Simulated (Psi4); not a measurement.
**TPSSh/def2-TZVPPD run of NH3 (ammonia)**

What is the energy change on altering one bond length of NH3 (ammonia) at TPSSh/def2-TZVPPD? 

The calculation is run with Psi4 1.11.

2 further runs of the same task are left out: 2 set aside as unsound or not needed.

**Experimental background.**

NIST CCCBDB quotes, for the gas: dipole moment 1.47 D.

How close the calculation comes is told below.

### Step 1. The system as given

NH3: 4 atoms, total charge 0, spin state singlet. SMILES: `N`. Geometry: relaxed at PBE0-D4/def2-TZVP.

Bond lengths: N1–H2 1.013 Å, N1–H3 1.013 Å, N1–H4 1.013 Å. Angles: H2–N1–H3 107.1°, H2–N1–H4 107.1°, H3–N1–H4 107.1°.

### Step 2. Energy and gradient at TPSSh/def2-TZVPPD

Contents of job.dat:

```
memory 2200 mb

molecule {
  0 1
  N
  H 1 r2
  H 1 r3 2 a3
  H 1 r4 3 a4 2 d4

  r2 = 1.012576
  r3 = 1.012571
  a3 = 107.06361
  r4 = 1.01257
  a4 = 107.06239
  d4 = 114.53498
  symmetry c1
  no_reorient
  no_com
}

set puream true
set e_convergence 1e-09
set d_convergence 1e-08
set scf_type pk
set dft_radial_points 99
set dft_spherical_points 590

energy_value, wavefunction = gradient('tpssh/def2-TZVPPD', return_wfn=True)
oeprop(wavefunction, 'LOWDIN_CHARGES', 'DIPOLE', 'MULLIKEN_CHARGES')
```

Started as:

```console
$ psi4 -n 1 job.dat job.out
```

job.out:

```text
[...]
  Running in c1 symmetry.
[...]
  Nuclear repulsion =   11.949536131192712
[...]
  Multiplicity = 1
[...]
  Nalpha       = 5
  Nbeta        = 5
[...]
    Number of basis functions: 88
[...]
   @RKS iter   1:   -56.31544716730541   -1.44454e-01   9.35478e-03 ADIIS/DIIS
[...]
   @RKS iter   8:   -56.58469417564793   -1.32729e-11   3.08092e-09 DIIS
[...]
    Orbital Energies [Eh]
    ---------------------
    Doubly Occupied:
       1A    -14.228671     2A     -0.833301     3A     -0.444853
       4A     -0.444849     5A     -0.251279
[...]
  @RKS Final Energy:   -56.58469417564793
   => Energetics <=
    Nuclear Repulsion Energy =             11.9495361311927120
    One-Electron Energy =                 -99.6807274123815716
    Two-Electron Energy =                  38.4118731263707076
    DFT Exchange-Correlation Energy =      -7.2653760208297840
    Empirical Dispersion Energy =           0.0000000000000000
    VV10 Nonlocal Energy =                  0.0000000000000000
    Total Energy =                        -56.5846941756479325
[...]
  -Total Gradient:
     Atom            X                  Y                   Z
    ------   -----------------  -----------------  -----------------
       1       -0.002993725357     0.001926378001     0.001418103652
       2        0.000441918249    -0.000287063056    -0.002120090706
       3        0.000443103128    -0.002114769596     0.000349252595
       4        0.002108488260     0.000475506550     0.000352439462
[...]
 Multipole Moments:
 ------------------------------------------------------------------------------------
     Multipole            Electronic (a.u.)      Nuclear  (a.u.)        Total (a.u.)
 ------------------------------------------------------------------------------------
 L = 1.  Multiply by 2.5417464519 to convert [e a0] to [Debye]
 Dipole X            :          0.2238896           -0.6790929           -0.4552033
 Dipole Y            :         -0.1439044            0.4365026            0.2925982
 Dipole Z            :         -0.1063687            0.3226318            0.2162631
 Magnitude           :                                                    0.5827465
[...]
  Mulliken Charges: (a.u.)
   Center  Symbol    Alpha    Beta     Spin     Total
       1     N     3.63887  3.63887  0.00000 -0.27773
       2     H     0.45371  0.45371  0.00000  0.09258
       3     H     0.45371  0.45371  0.00000  0.09258
       4     H     0.45371  0.45371  0.00000  0.09258
   Total alpha =  5.00000, Total beta =  5.00000, Total charge =  0.00000
  Lowdin Charges: (a.u.)
   Center  Symbol    Alpha    Beta     Spin     Total
       1     N     3.26700  3.26700  0.00000  0.46600
       2     H     0.57766  0.57766  0.00000 -0.15533
[...]
```

Run time: 49 s. Hardware: 1 thread of Intel Xeon at 2.50GHz (Skylake/Cascade Lake), shared host; peak memory 1 GiB.

### Step 3. The distorted shape

Contents of job.py:

```python
import psi4

psi4.set_memory('2200 MB')
psi4.set_num_threads(1)
psi4.core.set_output_file('run.log', False)

mol = psi4.geometry("""
N     -0.338349     0.197060     0.537033
H      0.222031    -0.354230     1.175283
H     -1.155919    -0.354350     0.307193
H      0.466920     0.354280    -0.741200
symmetry c1
""")

psi4.set_options({
    'basis': 'def2-TZVPPD',
    'puream': True,
    'e_convergence': 1e-09,
    'd_convergence': 1e-08,
    'scf_type': 'pk',
    'dft_radial_points': 99,
    'dft_spherical_points': 590,
})

e_tot, wfn = psi4.gradient('tpssh', return_wfn=True)
print('gradient / Eh bohr^-1')
print(e_tot.np.round(6))
print(f'energy = {wfn.energy():.10f} Eh')
for k, v in sorted(psi4.core.scalar_variables().items()):
    print(f'{k:45s} {v:18.10f}')
```

Started as:

```console
$ python job.py
```

run.log:

```text
[...]
  Running in c1 symmetry.
[...]
  Nuclear repulsion =   10.594475553557427
[...]
  Multiplicity = 1
[...]
  Nalpha       = 5
  Nbeta        = 5
[...]
    Number of basis functions: 88
[...]
   @RKS iter   1:   -56.16941740840118   -1.43109e-01   9.70282e-03 DIIS/ADIIS
[...]
   @RKS iter  10:   -56.50271466231099   -1.97318e-11   3.78881e-09 DIIS
[...]
    Orbital Energies [Eh]
    ---------------------
    Doubly Occupied:
       1A    -14.264574     2A     -0.806340     3A     -0.448500
       4A     -0.368385     5A     -0.253098
[...]
  @RKS Final Energy:   -56.50271466231099
   => Energetics <=
    Nuclear Repulsion Energy =             10.5944755535574267
    One-Electron Energy =                 -97.0184792297371814
    Two-Electron Energy =                  37.0569254947832007
    DFT Exchange-Correlation Energy =      -7.1356364809144415
    Empirical Dispersion Energy =           0.0000000000000000
    VV10 Nonlocal Energy =                  0.0000000000000000
    Total Energy =                        -56.5027146623109928
[...]
 Multipole Moments:
 ------------------------------------------------------------------------------------
     Multipole            Electronic (a.u.)      Nuclear  (a.u.)        Total (a.u.)
 ------------------------------------------------------------------------------------
 L = 1.  Multiply by 2.5417464519 to convert [e a0] to [Debye]
 Dipole X            :         -0.3174311            0.4226627            0.1052315
 Dipole Y            :          0.2308976           -0.7291268           -0.4982292
 Dipole Z            :          0.5038207           -0.6707823           -0.1669616
 Magnitude           :                                                    0.5358939
[...]
  -Total Gradient:
     Atom            X                  Y                   Z
    ------   -----------------  -----------------  -----------------
       1       -0.044794235377    -0.032044086347     0.071099394813
       2       -0.009660994375     0.005968874649     0.005821095821
       3       -0.001077207617     0.005971964458     0.011228641463
       4        0.055532496687     0.020103461532    -0.088149226464
[...]
```

Standard output:

```text
gradient / Eh bohr^-1
[[-0.044794 -0.032044  0.071099]
 [-0.009661  0.005969  0.005821]
 [-0.001077  0.005972  0.011229]
 [ 0.055532  0.020103 -0.088149]]
energy = -56.5027146623 Eh
CURRENT ENERGY                                    -56.5027146623
CURRENT REFERENCE ENERGY                          -56.5027146623
DD SOLVATION ENERGY                                 0.0000000000
DFT FUNCTIONAL TOTAL ENERGY                       -56.5027146623
DFT TOTAL ENERGY                                  -56.5027146623
DFT VV10 ENERGY                                     0.0000000000
DFT XC ENERGY                                      -7.1356364809
GRID ELECTRONS ALPHA                                5.0000000003
GRID ELECTRONS BETA                                 5.0000000003
GRID ELECTRONS TOTAL                               10.0000000006
NUCLEAR REPULSION ENERGY                           10.5944755536
ONE-ELECTRON ENERGY                               -97.0184792297
PCM POLARIZATION ENERGY                             0.0000000000
PE ENERGY                                           0.0000000000
SCF ITERATION ENERGY                              -56.5027146623
SCF ITERATIONS                                     10.0000000000
SCF TOTAL ENERGY                                  -56.5027146623
TWO-ELECTRON ENERGY                                37.0569254948
XC GRID RADIAL POINTS                              99.0000000000
XC GRID SPHERICAL POINTS                          590.0000000000
XC GRID TOTAL POINTS                           227088.0000000000
```

Wall time 61 s (1 thread of Intel Xeon at 2.50GHz (Skylake/Cascade Lake), shared host); peak memory 1 GiB.

### Step 4. Summary of results

At TPSSh/def2-TZVPPD:

| quantity | value |
| --- | --- |
| first shape: total energy | -56.58469 Eh |
| first shape: dipole moment | 1.48 D |
| first shape: HOMO energy | -6.84 eV |
| first shape: LUMO energy | 0.11 eV |
| first shape: HOMO–LUMO gap | 6.95 eV |
| first shape: largest force on an atom | 0.197 eV/Å |
| distorted shape: total energy | -56.50271 Eh |
| distorted shape: dipole moment | 1.36 D |
| distorted shape: HOMO energy | -6.89 eV |
| distorted shape: LUMO energy | -1.61 eV |
| distorted shape: HOMO–LUMO gap | 5.28 eV |
| distorted shape: largest force on an atom | 5.456 eV/Å |
| energy change with the N1–H4 bond stretched from 1.013 to 1.519 Å | 2.231 eV |

In words: With the N1–H4 bond stretched from 1.013 to 1.519 Å the energy rises by 2.23 eV (51 kcal/mol). The first shape isn't relaxed at this level, so the change isn't measured from a minimum. Mulliken charges (first shape) run from -0.28 on N1 to +0.09 on H2; in a basis this large or diffuse they mean little. Experiment gives 1.47 D for the dipole moment (NIST CCCBDB), so the computed value is 0.01 D (0.8 %) too high.
